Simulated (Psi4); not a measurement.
# CH3Cl (chloromethane): OMP2/def2-TZVPP (density fitting for correlation)

Aim: the vertical ionisation energy of CH3Cl (chloromethane) at OMP2/def2-TZVPP (density fitting for correlation), from 2 runs. Input form: a Python script.

The results are computed with Psi4 1.11.

**The experiment to reproduce.**

NIST CCCBDB quotes, for the gas: vertical ionisation energy 11.29 eV.

The runs below are set against these values where they give the same quantity.

## 1. Starting point

CH3Cl: 5 atoms, total charge 0, spin state singlet. As SMILES, `CCl`. Geometry: relaxed at PBE0-D4/def2-TZVP.

Bond lengths: C1–Cl2 1.773 Å, C1–H3 1.087 Å, C1–H4 1.088 Å, C1–H5 1.088 Å. Angles: Cl2–C1–H3 108.7°, Cl2–C1–H4 108.7°, Cl2–C1–H5 108.6°, H3–C1–H4 110.3°, H3–C1–H5 110.3°, H4–C1–H5 110.3°.

## 2. The energy at OMP2/def2-TZVPP (density fitting for correlation)

run.py

```python
import psi4

psi4.set_memory('1600 MB')
psi4.set_num_threads(1)
psi4.core.set_output_file('run.log', False)

mol = psi4.geometry("""
0 1
C     -0.22846789     0.01889726     0.09694295
Cl     2.77676357    -0.54953236    -1.27084082
H     -0.53819400    -1.35191007     1.59625166
H     -1.66295899    -0.18349241    -1.36079178
H     -0.25284536     1.92695373     0.86001436
units au
symmetry c1
no_reorient
no_com
""")

psi4.set_options(dict(basis='def2-TZVPP', puream=True, e_convergence=1e-09, d_convergence=1e-08, scf_type='pk', num_frozen_docc=6))

energy_value, wavefunction = psi4.energy("omp2", return_wfn=True)
print(f'total energy {energy_value:.8f} hartree = {energy_value * 27.211386:.5f} eV')
```

Started as:

```sh
$ python run.py
```

run.log:

```text
[...]
  Running in c1 symmetry.
[...]
  Nuclear repulsion =   51.538287124093046
[...]
  Multiplicity = 1
[...]
  Nalpha       = 13
  Nbeta        = 13
[...]
    Number of basis functions: 115
[...]
   @RHF iter   1:  -499.10820656484964   -3.76448e-01   2.11213e-03 DIIS/ADIIS
[...]
   @RHF iter  10:  -499.14095338996987   -2.45564e-11   5.07683e-09 DIIS
[...]
    Orbital Energies [Eh]
    ---------------------
    Doubly Occupied:
       1A   -104.820430     2A    -11.287984     3A    -10.548538
       4A     -8.015535     5A     -8.013969     6A     -8.013969
       7A     -1.128638     8A     -0.912579     9A     -0.616726
      10A     -0.616694    11A     -0.546993    12A     -0.433951
      13A     -0.433945
[...]
  @RHF Final Energy:  -499.14095338996987
   => Energetics <=
    Nuclear Repulsion Energy =             51.5382871240930456
    One-Electron Energy =                -790.5785765986265687
    Two-Electron Energy =                 239.8993360845637142
    Total Energy =                       -499.1409533899698090
[...]
 Multipole Moments:
 ------------------------------------------------------------------------------------
     Multipole            Electronic (a.u.)      Nuclear  (a.u.)        Total (a.u.)
 ------------------------------------------------------------------------------------
 L = 1.  Multiply by 2.5417464519 to convert [e a0] to [Debye]
 Dipole X            :        -44.1149863           43.3801750           -0.7348113
 Dipole Y            :          8.9761145           -8.8371153            0.1389992
 Dipole Z            :         20.2615970          -19.9271620            0.3344350
 Magnitude           :                                                    0.8192162
[...]
	Warning: cc_lambda option is changed to TRUE
	For this residual convergence, default PCG convergence is:     1.00e-07
[...]
	DF-MP2 Total Energy (a.u.)         :  -499.51386009579477
[...]
	DF-MP2 Total Energy (a.u.)         :  -499.51691205657693
[...]
	DF-OMP2 Total Energy (a.u.)        :  -499.51691205657272
[...]
```

Standard output:

```text
total energy -499.51691206 hartree = -13592.54751 eV
```

Wall time 19 s (1 thread of Intel Xeon Platinum 8259CL at 2.50GHz (Skylake/Cascade Lake), shared host); peak memory 0.53 GiB.

## 3. The doublet cation, same level

run.py

```python
import psi4

psi4.set_memory('1600 MB')
psi4.set_num_threads(1)
psi4.set_output_file('psi4.out', False)

molecule = psi4.geometry("""
1 2
C
Cl 1 1.77297
H 1 1.087452 2 108.65498
H 1 1.087548 3 110.28018 2 118.98597
H 1 1.087527 3 110.28189 4 122.03188
symmetry c1
""")

psi4.set_options({
    'basis': 'def2-TZVPP',
    'reference': 'uhf',
    'puream': True,
    'e_convergence': 1e-09,
    'd_convergence': 1e-08,
    'scf_type': 'pk',
    'num_frozen_docc': 6,
    'maxiter': 100,
})

E = psi4.energy('omp2')
print('E =', round(E, 9))
for k, v in sorted(psi4.core.scalar_variables().items()):
    print(f'{k:45s} {v:18.10f}')
```

Started as:

```sh
$ python run.py
```

psi4.out:

```text
[...]
  Running in c1 symmetry.
[...]
  Nuclear repulsion =   51.538279347123733
[...]
  Multiplicity = 2
[...]
  Nalpha       = 13
  Nbeta        = 12
[...]
    Number of basis functions: 115
[...]
   @UHF iter   1:  -498.69078119863377    4.09758e-02   2.52594e-03 ADIIS/DIIS
[...]
   @UHF iter  15:  -498.76398324271474   -4.20641e-12   5.32321e-09 DIIS
[...]
   @S^2 Observed:                7.624107746E-01
[...]
    Orbital Energies [Eh]
    ---------------------
    Alpha Occupied:
       1A   -105.234604     2A    -11.548127     3A    -10.956875
       4A     -8.442710     5A     -8.419051     6A     -8.417412
       7A     -1.510029     8A     -1.202550     9A     -0.935914
      10A     -0.892893    11A     -0.871738    12A     -0.813352
      13A     -0.769248
    Alpha Virtual:
      14A     -0.091654    15A     -0.040365    16A      0.011200
      17A      0.015937    18A      0.064751    19A      0.097185
      20A      0.105249    21A      0.165628    22A      0.204263
      23A      0.231616    24A      0.244006    25A      0.260369
[...]
  @UHF Final Energy:  -498.76398324271474
   => Energetics <=
    Nuclear Repulsion Energy =             51.5382793471237335
    One-Electron Energy =                -781.7312311604378010
    Two-Electron Energy =                 231.4289685705992952
    Total Energy =                       -498.7639832427147439
  UHF NO Occupations:
  HONO-2 :   11  A 1.9994422
  HONO-1 :   12  A 1.9951927
[...]
 Multipole Moments:
 ------------------------------------------------------------------------------------
     Multipole            Electronic (a.u.)      Nuclear  (a.u.)        Total (a.u.)
 ------------------------------------------------------------------------------------
 L = 1.  Multiply by 2.5417464519 to convert [e a0] to [Debye]
 Dipole X            :          0.0031322            0.0000053            0.0031374
 Dipole Y            :         -0.0204562           -0.0002127           -0.0206689
 Dipole Z            :          4.2112865           -4.9138213           -0.7025348
 Magnitude           :                                                    0.7028458
[...]
	Warning: cc_lambda option is changed to TRUE
	For this residual convergence, default PCG convergence is:     1.00e-07
[...]
	DF-SCS-MP2 Total Energy (a.u.)     :  -499.09785982700873
	DF-SOS-MP2 Total Energy (a.u.)     :  -499.09970068849509
[...]
	DF-SCS-OMP2 Total Energy (a.u.)    :  -499.10258771677314
	DF-SOS-OMP2 Total Energy (a.u.)    :  -499.07703028567261
	DF-SCS(N)-OMP2 Total Energy (a.u.) :  -498.89188365745872
[...]
	DF-OMP2 Total Energy (a.u.)        :  -499.10035426825078
[...]
```

Run time: 44 s. Hardware: 1 thread of Intel Xeon Platinum 8259CL at 2.50GHz (Skylake/Cascade Lake), shared host; peak memory 0.54 GiB.

## 4. Results

At OMP2/def2-TZVPP (density fitting for correlation), 6 core orbitals frozen:

```
                                                                  quantity          value
                                               singlet CH3Cl: total energy  -499.51691 Eh
                        singlet CH3Cl: HOMO energy (Hartree–Fock orbitals)      -11.81 eV
                        singlet CH3Cl: LUMO energy (Hartree–Fock orbitals)        3.89 eV
                      singlet CH3Cl: HOMO–LUMO gap (Hartree–Fock orbitals)       15.70 eV
                singlet CH3Cl: correlation energy (6 core orbitals frozen)     -376.0 mEh
                                              doublet cation: total energy  -499.10035 Eh
doublet cation: HOMO energy (Hartree–Fock orbitals) (highest over α and β)      -20.47 eV
 doublet cation: LUMO energy (Hartree–Fock orbitals) (lowest over α and β)       -8.80 eV
               doublet cation: correlation energy (6 core orbitals frozen)     -336.4 mEh
                         doublet cation: ⟨S²⟩ of the reference determinant          0.762
                        vertical ionisation energy (to the doublet cation)      11.335 eV
```

**Reading.** Removing an electron at fixed nuclei costs 11.34 eV (1094 kJ/mol). The measured vertical value is 11.29 eV (NIST CCCBDB): this level is 0.05 eV (0.4 %) too high.
